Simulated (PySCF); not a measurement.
B3LYP has the VWN-RPA correlation part, as in Gaussian. 

These are B3LYP-D3(BJ)/def2-TZVP (PySCF) values and carry that method's errors.

```python
import json, numpy as np
from pyscf import gto, dft
from fastk import lowrank_exchange
atoms = """
Si     0.000000     0.000001     0.000000
H      0.021689     1.033673    -1.059361
H     -1.093707    -0.960283    -0.269919
H      1.294401    -0.717972     0.015410
H     -0.222383     0.644583     1.313870
"""
def scf(charge, spin, dm0=None):
    mol = gto.M(atom=atoms, basis='def2-tzvp', ecp={}, charge=charge, spin=spin, verbose=4, max_memory=3780)
    mf = dft.KS(mol, xc='b3lyp').density_fit(auxbasis="def2-universal-jkfit")
    mf.disp = 'd3bj'
    mf.grids.level = 3
    mf.conv_tol = 1e-8
    mf.max_cycle = 60
    mf.kernel(dm0)
    if not mf.converged:
        mf = mf.newton().run(mf.mo_coeff, mf.mo_occ).undo_soscf()
    return mf
mf = scf(0, 0)
lowrank_exchange(mf)  # same exchange matrices as the stock routine, built faster for response steps
e, occ = np.ravel(mf.mo_energy), np.ravel(mf.mo_occ)
ev = 27.211386245988
occupied, empty = np.sort(e[occ > 0]) * ev, np.sort(e[occ == 0]) * ev
print("highest occupied levels (eV):", np.round(occupied[-6:], 3))
print("lowest empty levels (eV):", np.round(empty[:6], 3))
res = dict(converged=bool(mf.converged), energy=mf.e_tot, dispersion=float(mf.get_dispersion()) if mf.do_disp() else 0.0, nlc=bool(mf.do_nlc()), nao=mf.mol.nao, cycles=mf.cycles,
           occupied=occupied[-8:].tolist(), empty=empty[:8].tolist(), dipole=mf.dip_moment().tolist(), s2=float(mf.spin_square()[0]),
           mulliken=mf.mulliken_pop(verbose=3)[1].tolist(), meta_lowdin=mf.mulliken_meta(verbose=3)[1].tolist())
mf.grids = dft.gen_grid.Grids(mf.mol).set(level=1).build()  # coarser grid for the response steps
json.dump(res, open("result.json", "w"))
```

Output (fastk is a local helper that only speeds up exchange builds; the second block of atomic charges is the meta-Löwdin one):

```
nuclear repulsion = 21.3327789351607
number of shells = 29
number of NR pGTOs = 95
number of NR cGTOs = 61
basis = def2-tzvp
ecp = {}

******** <class 'pyscf.df.df_jk.DFRKS'> ********
method = DFRKS
initial guess = minao
damping factor = 0
level_shift factor = 0
DIIS = <class 'pyscf.scf.diis.CDIIS'>
diis_start_cycle = 1
diis_space = 8
diis_damp = 0
SCF conv_tol = 1e-08
SCF conv_tol_grad = None
SCF max_cycles = 60
direct_scf = False
XC library pyscf.dft.libxc version 7.1.2
    S. Lehtola, C. Steigemann, M. J. T. Oliveira, and M. A. L. Marques,  SoftwareX 7, 1–5 (2018)
XC functionals = b3lyp
    P. J. Stephens, F. J. Devlin, C. F. Chabalowski, and M. J. Frisch,  J. Phys. Chem. 98, 11623 (1994)
radial grids:
    Treutler-Ahlrichs [JCP 102, 346 (1995); DOI:10.1063/1.469408] (M4) radial grids

becke partition: Becke, JCP 88, 2547 (1988); DOI:10.1063/1.454033
grids dens level: 3
symmetrized grids: False
small_rho_cutoff = 0
Initial guess from minao.
tot grids = 58416
******** <class 'pyscf.df.df.DF'> ********
auxbasis = def2-universal-jkfit
Calc dispersion correction with DFTD3.
Parameters: xc=b3lyp, version=d3bj, atm=False
init E= -291.641438255058
  HOMO = -0.373572818582133  LUMO = 0.00224489463036663  gap/eV = 10.22652
cycle= 1 E= -291.917443762074  delta_E= -0.276  |g|= 0.109  |ddm|= 1.38
  HOMO = -0.34961448813021  LUMO = 0.0342670506094994  gap/eV = 10.44595
cycle= 2 E= -291.919485016279  delta_E= -0.00204  |g|= 0.0388  |ddm|= 0.0985
  HOMO = -0.354282973836295  LUMO = 0.0319321054300995  gap/eV = 10.50945
cycle= 3 E= -291.919605772263  delta_E= -0.000121  |g|= 0.00651  |ddm|= 0.0175
  HOMO = -0.355828986300388  LUMO = 0.0310634451585671  gap/eV = 10.52788
cycle= 4 E= -291.919610660031  delta_E= -4.89e-06  |g|= 0.00131  |ddm|= 0.00522
  HOMO = -0.355340750412456  LUMO = 0.0313851861522767  gap/eV = 10.52335
cycle= 5 E= -291.919611265773  delta_E= -6.06e-07  |g|= 0.000243  |ddm|= 0.00197
  HOMO = -0.355350910786711  LUMO = 0.0313753221235808  gap/eV = 10.52336
cycle= 6 E= -291.919611283353  delta_E= -1.76e-08  |g|= 4.65e-06  |ddm|= 0.000269
  HOMO = -0.355350763871779  LUMO = 0.0313755726343745  gap/eV = 10.52336
cycle= 7 E= -291.91961128336  delta_E= -6.37e-12  |g|= 1.26e-07  |ddm|= 7.95e-06
  HOMO = -0.355350761529877  LUMO = 0.0313755751245428  gap/eV = 10.52336
Extra cycle  E= -291.919611283361  delta_E= -1.19e-12  |g|= 4.69e-08  |ddm|= 3.71e-07
converged SCF energy = -291.919611283361
highest occupied levels (eV): [-98.755 -98.755 -14.955  -9.67   -9.67   -9.67 ]
lowest empty levels (eV): [0.854 0.854 0.854 1.37  4.441 4.441]
Calc dispersion correction with DFTD3.
Parameters: xc=b3lyp, version=d3bj, atm=False
Dipole moment(X, Y, Z, Debye):  0.00000,  0.00000, -0.00000
 ** Mulliken atomic charges  **
charge of    0Si =      0.19677
charge of    1H =     -0.04919
charge of    2H =     -0.04919
charge of    3H =     -0.04919
charge of    4H =     -0.04919
 ** Mulliken atomic charges  **
charge of    0Si =      0.36079
charge of    1H =     -0.09020
charge of    2H =     -0.09020
charge of    3H =     -0.09020
charge of    4H =     -0.09020
tot grids = 16304
```

Cost: about 2.9 core-seconds (a rough figure).
